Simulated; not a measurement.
# CH2Al (doublet): PBE, r2SCAN, PBE0, B3LYP, wB97M-V, B2PLYP, RPA-PBE over vertical spin and charge gaps, cc-pVTZ

How well do these functionals follow the top wave-function level for CH2Al (doublet) over vertical spin and charge gaps?

Program: an electronic-structure code, Gaussian basis. Level of theory: cc-pVTZ, all electrons in the functionals, frozen cores in the correlation of double hybrids and RPA. These are calculated values, not measurements.

The runs, in order: PBE, r2SCAN, PBE0, B3LYP, wB97M-V, B2PLYP, RPA-PBE, at charge 0, doublet; charge 0, quartet; charge 1, singlet; charge 1, triplet.

9 further runs of the same task are left out: 4 for a known fault of the program, 5 set aside as unsound or not needed.

## Step 1: The geometry

The geometry is a PBE0/def2-TZVP stationary point (not a proven minimum).

4 atoms, charge 0, spin multiplicity 2.

Atoms are counted from 1 here; the program's logs count them from 0.

Bond lengths: Al1–C2 1.970 Å, Al1–H3 1.584 Å, Al1–H4 1.584 Å. Angles: C2–Al1–H3 117.4°, C2–Al1–H4 117.4°, H3–Al1–H4 125.1°.

No dispersion term is added; wB97M-V holds VV10 nonlocal correlation. B3LYP takes the VWN-RPA correlation.

The geometry shown and the zero of energy belong to the point charge 0, doublet. The yardstick, UCCSD(T), and other wave-function levels (R restricted, U unrestricted, valence and pair active spaces) come from earlier runs.

## Step 2: PBE, charge 0, doublet

File in.yaml:

```yaml
crystal:
  periodic: [false, false, false]
  atoms:
    - {symbol: Al, position_ang: [0.000000, 0.000000, 0.541126]}
    - {symbol: C, position_ang: [0.000000, 0.000000, -1.428933]}
    - {symbol: H, position_ang: [0.000000, 1.405499, 1.270943]}
    - {symbol: H, position_ang: [0.000000, -1.405499, 1.270943]}
basis:
  gaussian: {orbitals: cc-pVTZ}
magnetization: {spin_polarized: true, initial_magnetization: 1}
hamiltonian: {xc: {name: PBE}}
output: {orbitals: {seedname: orbitals}}
```

Started as:

```sh
$ dft run in.yaml --threads 2 --pin off --events-out ev --progress --plain --max-ram 24576MiB --backend cuda --devices 0, --max-vram 18GiB
```

Output, cut to the lines that bear on the results:

```text
Functional definition: PBE
  name "PBE"
  cite "Perdew, Burke & Ernzerhof, Phys. Rev. Lett. 77, 3865 (1996) doi:10.1103/PhysRevLett.77.3865"
  parent pbe
[...]
557 factors; their error is unknown
[...]
mean field -7655.29616281 eV, -281.3269450372 hartree, gradient 6.9e-6 eV, S^2 1.476113; 20 other end points of the search recorded, 0 dependent functions left out
reference -7655.29620353 eV, -281.3269465335 hartree; 11, 10 occupied and 81, 82 virtual orbitals, 557 factors
Total energy: -7655.29620353 eV, -281.3269465335 hartree
```

Wall time 18 s (1 × H100 (card shared with other runs) with 2 threads of AMD EPYC 7R13, shared host); peak host memory 0.77 GiB.

From the report: ⟨S²⟩ of the determinant 1.476 (pure doublet: 0.75). The determinant is far from a pure spin state, so its energy mixes those of several spin states (harmless only where they are near-degenerate, as at dissociation).

## Step 3: PBE, charge 0, quartet

in.yaml: that of step 2 with these lines changed.

```diff
@@ -9,3 +9,3 @@
   gaussian: {orbitals: cc-pVTZ}
-magnetization: {spin_polarized: true, initial_magnetization: 1}
+magnetization: {spin_polarized: true, initial_magnetization: 3}
 hamiltonian: {xc: {name: PBE}}
```

The command is unchanged.

Output, cut to the lines that bear on the results:

```text
Functional definition: PBE
  name "PBE"
  cite "Perdew, Burke & Ernzerhof, Phys. Rev. Lett. 77, 3865 (1996) doi:10.1103/PhysRevLett.77.3865"
  parent pbe
[...]
557 factors; their error is unknown
[...]
mean field -7655.64028664 eV, -281.3395913548 hartree, gradient 2.8e-5 eV, S^2 3.752105; 0 other end points of the search recorded, 0 dependent functions left out
reference -7655.64032886 eV, -281.3395929064 hartree; 12, 9 occupied and 80, 83 virtual orbitals, 557 factors
Total energy: -7655.64032886 eV, -281.3395929064 hartree
```

Wall time 4.1 s (1 × H100 (card shared with other runs) with 2 threads of AMD EPYC 7R13, shared host); peak host memory 0.76 GiB.

From the report: ⟨S²⟩ of the determinant 3.752 (pure quartet: 3.75).

From charge 0, doublet: -33.2 kJ/mol.

## Step 4: PBE, charge 1, singlet

in.yaml: that of step 3 with these lines changed.

```diff
@@ -9,3 +9,4 @@
   gaussian: {orbitals: cc-pVTZ}
-magnetization: {spin_polarized: true, initial_magnetization: 3}
+total_charge: 1
+magnetization: {spin_polarized: true, initial_magnetization: 0}
 hamiltonian: {xc: {name: PBE}}
```

Started as:

```sh
$ dft run in.yaml --threads 1 --pin off --events-out ev --progress --plain --max-ram 4096MiB --backend cpu
```

Output, cut to the lines that bear on the results:

```text
Functional definition: PBE
  name "PBE"
  cite "Perdew, Burke & Ernzerhof, Phys. Rev. Lett. 77, 3865 (1996) doi:10.1103/PhysRevLett.77.3865"
  parent pbe
[...]
557 factors; their error is unknown
[...]
mean field -7645.92179315 eV, -280.9824433063 hartree, gradient 8.7e-6 eV, S^2 0.917102; 20 other end points of the search recorded, 0 dependent functions left out
reference -7645.92183245 eV, -280.9824447504 hartree; 10, 10 occupied and 82, 82 virtual orbitals, 557 factors
Total energy: -7645.92183245 eV, -280.9824447504 hartree
```

Run time: 17 s. Hardware: 1 thread of AMD EPYC 7R13, shared host.

From the report: ⟨S²⟩ of the determinant 0.917 (pure singlet: 0.00). The determinant is far from a pure spin state, so its energy mixes those of several spin states (harmless only where they are near-degenerate, as at dissociation).

From charge 0, doublet: +904.5 kJ/mol.

## Step 5: PBE, charge 1, triplet

in.yaml: that of step 4 with these lines changed.

```diff
@@ -10,3 +10,3 @@
 total_charge: 1
-magnetization: {spin_polarized: true, initial_magnetization: 0}
+magnetization: {spin_polarized: true, initial_magnetization: 2}
 hamiltonian: {xc: {name: PBE}}
```

Started as:

```sh
$ dft run in.yaml --threads 2 --pin off --events-out ev --progress --plain --max-ram 24576MiB --backend cuda --devices 0, --max-vram 18GiB
```

Output, cut to the lines that bear on the results:

```text
Functional definition: PBE
  name "PBE"
  cite "Perdew, Burke & Ernzerhof, Phys. Rev. Lett. 77, 3865 (1996) doi:10.1103/PhysRevLett.77.3865"
  parent pbe
[...]
557 factors; their error is unknown
[...]
mean field -7646.22432315 eV, -280.9935610787 hartree, gradient 1.5e-5 eV, S^2 2.106413; 7 other end points of the search recorded, 0 dependent functions left out
reference -7646.22436340 eV, -280.9935625581 hartree; 11, 9 occupied and 81, 83 virtual orbitals, 557 factors
Total energy: -7646.22436340 eV, -280.9935625581 hartree
```

Run time: 13 s. Hardware: 1 × H100 (card shared with other runs) with 2 threads of AMD EPYC 7R13, shared host; peak host memory 0.76 GiB.

From the report: ⟨S²⟩ of the determinant 2.106 (pure triplet: 2.00).

From charge 0, doublet: +875.3 kJ/mol.

## Step 6: r2SCAN, charge 0, doublet

in.yaml: that of step 5 with these lines changed.

```diff
@@ -9,5 +9,3 @@
   gaussian: {orbitals: cc-pVTZ}
-total_charge: 1
-magnetization: {spin_polarized: true, initial_magnetization: 2}
-hamiltonian: {xc: {name: PBE}}
-output: {orbitals: {seedname: orbitals}}
+magnetization: {spin_polarized: true, initial_magnetization: 1}
+hamiltonian: {xc: {name: r2SCAN}}
```

The command is unchanged.

Output, cut to the lines that bear on the results:

```text
Functional definition: r2SCAN
  name "r2SCAN"
  cite "Furness, Kaplan, Ning, Perdew & Sun, J. Phys. Chem. Lett. 11, 8208 (2020) doi:10.1021/acs.jpclett.0c02405"
  cite "Furness, Kaplan, Ning, Perdew & Sun, J. Phys. Chem. Lett. 11, 9248 (2020) doi:10.1021/acs.jpclett.0c03077"
  parent r2scan
[...]
557 factors; their error is unknown
[...]
mean field -7659.40179403 eV, -281.4778242016 hartree, gradient 7.9e-6 eV, S^2 1.568691; 13 other end points of the search recorded, 0 dependent functions left out
reference -7659.40180914 eV, -281.4778247569 hartree; 11, 10 occupied and 81, 82 virtual orbitals, 557 factors
Total energy: -7659.40180914 eV, -281.4778247569 hartree
```

It took 17 s on 1 × H100 (card shared with other runs) with 2 threads of AMD EPYC 7R13, shared host; peak host memory 0.79 GiB.

From the report: ⟨S²⟩ of the determinant 1.569 (pure doublet: 0.75). The determinant is far from a pure spin state, so its energy mixes those of several spin states (harmless only where they are near-degenerate, as at dissociation).

## Step 7: r2SCAN, charge 0, quartet

in.yaml: that of step 6 with these lines changed.

```diff
@@ -9,3 +9,3 @@
   gaussian: {orbitals: cc-pVTZ}
-magnetization: {spin_polarized: true, initial_magnetization: 1}
+magnetization: {spin_polarized: true, initial_magnetization: 3}
 hamiltonian: {xc: {name: r2SCAN}}
```

The command is unchanged.

Output, cut to the lines that bear on the results:

```text
Functional definition: r2SCAN
  name "r2SCAN"
  cite "Furness, Kaplan, Ning, Perdew & Sun, J. Phys. Chem. Lett. 11, 8208 (2020) doi:10.1021/acs.jpclett.0c02405"
  cite "Furness, Kaplan, Ning, Perdew & Sun, J. Phys. Chem. Lett. 11, 9248 (2020) doi:10.1021/acs.jpclett.0c03077"
  parent r2scan
[...]
557 factors; their error is unknown
[...]
mean field -7659.86644534 eV, -281.4948998221 hartree, gradient 3.2e-5 eV, S^2 3.753857; 0 other end points of the search recorded, 0 dependent functions left out
reference -7659.86646057 eV, -281.4949003820 hartree; 12, 9 occupied and 80, 83 virtual orbitals, 557 factors
Total energy: -7659.86646057 eV, -281.4949003820 hartree
```

Wall time 2.5 s (1 × H100 (card shared with other runs) with 2 threads of AMD EPYC 7R13, shared host); peak host memory 0.78 GiB.

From the report: ⟨S²⟩ of the determinant 3.754 (pure quartet: 3.75).

From charge 0, doublet: -44.8 kJ/mol.

## Step 8: r2SCAN, charge 1, singlet

in.yaml: that of step 7 with these lines changed.

```diff
@@ -9,3 +9,4 @@
   gaussian: {orbitals: cc-pVTZ}
-magnetization: {spin_polarized: true, initial_magnetization: 3}
+total_charge: 1
+magnetization: {spin_polarized: true, initial_magnetization: 0}
 hamiltonian: {xc: {name: r2SCAN}}
```

Started as:

```sh
$ dft run in.yaml --threads 1 --pin off --events-out ev --progress --plain --max-ram 4096MiB --backend cpu
```

Output, cut to the lines that bear on the results:

```text
Functional definition: r2SCAN
  name "r2SCAN"
  cite "Furness, Kaplan, Ning, Perdew & Sun, J. Phys. Chem. Lett. 11, 8208 (2020) doi:10.1021/acs.jpclett.0c02405"
  cite "Furness, Kaplan, Ning, Perdew & Sun, J. Phys. Chem. Lett. 11, 9248 (2020) doi:10.1021/acs.jpclett.0c03077"
  parent r2scan
[...]
557 factors; their error is unknown
[...]
mean field -7649.80598536 eV, -281.1251847372 hartree, gradient 7.7e-6 eV, S^2 0.940757; 19 other end points of the search recorded, 0 dependent functions left out
reference -7649.80599973 eV, -281.1251852652 hartree; 10, 10 occupied and 82, 82 virtual orbitals, 557 factors
Total energy: -7649.80599973 eV, -281.1251852652 hartree
```

Run time: 39 s. Hardware: 1 thread of AMD EPYC 7R13, shared host.

From the report: ⟨S²⟩ of the determinant 0.941 (pure singlet: 0.00). The determinant is far from a pure spin state, so its energy mixes those of several spin states (harmless only where they are near-degenerate, as at dissociation).

From charge 0, doublet: +925.9 kJ/mol.

## Step 9: r2SCAN, charge 1, triplet

in.yaml: that of step 8 with these lines changed.

```diff
@@ -10,3 +10,4 @@
 total_charge: 1
-magnetization: {spin_polarized: true, initial_magnetization: 0}
+magnetization: {spin_polarized: true, initial_magnetization: 2}
 hamiltonian: {xc: {name: r2SCAN}}
+output: {forces: true}
```

Started as:

```sh
$ dft run in.yaml --threads 2 --pin off --events-out ev --progress --plain --max-ram 24576MiB --backend cuda --devices 0, --max-vram 18GiB
```

Output:

```text
Functional definition: r2SCAN
  name "r2SCAN"
  cite "Furness, Kaplan, Ning, Perdew & Sun, J. Phys. Chem. Lett. 11, 8208 (2020) doi:10.1021/acs.jpclett.0c02405"
  cite "Furness, Kaplan, Ning, Perdew & Sun, J. Phys. Chem. Lett. 11, 9248 (2020) doi:10.1021/acs.jpclett.0c03077"
  parent r2scan
  parameter k0 = 0.174
  parameter k1 = 0.065
  parameter a1 = 4.9479
  exchange = r2scan_x(k0 = k0, k1 = k1, a1 = a1)
  correlation = r2scan_c
557 factors; their error is unknown
mean field evaluation 1: about -7648.3283 eV, gradient 1.7e1 eV
mean field evaluation 2: about -7646.2311 eV, gradient 2.1e1 eV
mean field evaluation 4: about -7650.1393 eV, gradient 2.7e0 eV
mean field evaluation 8: about -7650.2408 eV, gradient 8.3e-2 eV
mean field evaluation 16: about -7650.2323 eV, gradient 1.6e-4 eV
mean field evaluation 32: about -7650.2144 eV, gradient 1.3e0 eV
mean field evaluation 64: about -7650.1810 eV, gradient 4.6e-1 eV
mean field -7650.23231012 eV, -281.1408518833 hartree, gradient 6.0e-6 eV, S^2 2.114401; 7 other end points of the search recorded, 0 dependent functions left out
the calculation of the forces begins
reference -7650.23232477 eV, -281.1408524215 hartree; 11, 9 occupied and 81, 83 virtual orbitals, 557 factors
Total energy: -7650.23232477 eV, -281.1408524215 hartree
Atom 0 at     0.000000     0.000000     0.541126 Å, force     0.000000    -0.000000     1.119760 eV/Å
Atom 1 at     0.000000     0.000000    -1.428933 Å, force    -0.000000    -0.000000    -0.443765 eV/Å
Atom 2 at     0.000000     1.405499     1.270943 Å, force    -0.000000     0.207651    -0.337997 eV/Å
Atom 3 at     0.000000    -1.405499     1.270943 Å, force     0.000000    -0.207651    -0.337997 eV/Å
Dipole moment:    -0.000000     0.000000    -0.108645 e Å
```

It took 17 s on 1 × H100 (card shared with other runs) with 2 threads of AMD EPYC 7R13, shared host; peak host memory 0.78 GiB.

From the report: ⟨S²⟩ of the determinant 2.114 (pure triplet: 2.00).

From charge 0, doublet: +884.7 kJ/mol.

## Step 10: PBE0, charge 0, doublet

in.yaml: that of step 9 with these lines changed.

```diff
@@ -9,5 +9,4 @@
   gaussian: {orbitals: cc-pVTZ}
-total_charge: 1
-magnetization: {spin_polarized: true, initial_magnetization: 2}
-hamiltonian: {xc: {name: r2SCAN}}
-output: {forces: true}
+magnetization: {spin_polarized: true, initial_magnetization: 1}
+hamiltonian: {xc: {name: PBE0}}
+output: {orbitals: {seedname: orbitals}}
```

The command is unchanged.

Output, cut to the lines that bear on the results:

```text
Functional definition: PBE0
  name "PBE0"
  cite "Adamo & Barone, J. Chem. Phys. 110, 6158 (1999) doi:10.1063/1.478522"
  cite "Perdew, Burke & Ernzerhof, Phys. Rev. Lett. 77, 3865 (1996) doi:10.1103/PhysRevLett.77.3865"
  parent pbe
[...]
578 factors; their error is unknown
[...]
mean field -7656.16610346 eV, -281.3589147664 hartree, gradient 4.8e-6 eV, S^2 1.499480; 8 other end points of the search recorded, 0 dependent functions left out
reference -7656.16613409 eV, -281.3589158919 hartree; 11, 10 occupied and 81, 82 virtual orbitals, 578 factors
Total energy: -7656.16613409 eV, -281.3589158919 hartree
```

Wall time 5.5 s (1 × H100 (card shared with other runs) with 2 threads of AMD EPYC 7R13, shared host); peak host memory 0.78 GiB.

From the report: ⟨S²⟩ of the determinant 1.499 (pure doublet: 0.75). The determinant is far from a pure spin state, so its energy mixes those of several spin states (harmless only where they are near-degenerate, as at dissociation).

## Step 11: PBE0, charge 0, quartet

in.yaml: that of step 10 with these lines changed.

```diff
@@ -9,3 +9,3 @@
   gaussian: {orbitals: cc-pVTZ}
-magnetization: {spin_polarized: true, initial_magnetization: 1}
+magnetization: {spin_polarized: true, initial_magnetization: 3}
 hamiltonian: {xc: {name: PBE0}}
```

Same command.

Output, cut to the lines that bear on the results:

```text
Functional definition: PBE0
  name "PBE0"
  cite "Adamo & Barone, J. Chem. Phys. 110, 6158 (1999) doi:10.1063/1.478522"
  cite "Perdew, Burke & Ernzerhof, Phys. Rev. Lett. 77, 3865 (1996) doi:10.1103/PhysRevLett.77.3865"
  parent pbe
[...]
578 factors; their error is unknown
[...]
mean field -7656.57799783 eV, -281.3740516054 hartree, gradient 1.8e-5 eV, S^2 3.752317; 0 other end points of the search recorded, 0 dependent functions left out
reference -7656.57802938 eV, -281.3740527647 hartree; 12, 9 occupied and 80, 83 virtual orbitals, 578 factors
Total energy: -7656.57802938 eV, -281.3740527647 hartree
```

Run time: 3.2 s. Hardware: 1 × H100 (card shared with other runs) with 2 threads of AMD EPYC 7R13, shared host; peak host memory 0.77 GiB.

From the report: ⟨S²⟩ of the determinant 3.752 (pure quartet: 3.75).

From charge 0, doublet: -39.7 kJ/mol.

## Step 12: PBE0, charge 1, singlet

in.yaml: that of step 11 with these lines changed.

```diff
@@ -9,3 +9,4 @@
   gaussian: {orbitals: cc-pVTZ}
-magnetization: {spin_polarized: true, initial_magnetization: 3}
+total_charge: 1
+magnetization: {spin_polarized: true, initial_magnetization: 0}
 hamiltonian: {xc: {name: PBE0}}
```

Started as:

```sh
$ dft run in.yaml --threads 1 --pin off --events-out ev --progress --plain --max-ram 4096MiB --backend cpu
```

Output, cut to the lines that bear on the results:

```text
Functional definition: PBE0
  name "PBE0"
  cite "Adamo & Barone, J. Chem. Phys. 110, 6158 (1999) doi:10.1063/1.478522"
  cite "Perdew, Burke & Ernzerhof, Phys. Rev. Lett. 77, 3865 (1996) doi:10.1103/PhysRevLett.77.3865"
  parent pbe
[...]
578 factors; their error is unknown
[...]
mean field -7646.59946535 eV, -281.0073473002 hartree, gradient 5.3e-6 eV, S^2 0.919849; 7 other end points of the search recorded, 0 dependent functions left out
reference -7646.59949429 eV, -281.0073483638 hartree; 10, 10 occupied and 82, 82 virtual orbitals, 578 factors
Total energy: -7646.59949429 eV, -281.0073483638 hartree
```

Wall time 6.5 s (1 thread of AMD EPYC 7R13, shared host).

From the report: ⟨S²⟩ of the determinant 0.920 (pure singlet: 0.00). The determinant is far from a pure spin state, so its energy mixes those of several spin states (harmless only where they are near-degenerate, as at dissociation).

From charge 0, doublet: +923.0 kJ/mol.

[end of part 1 of 3]
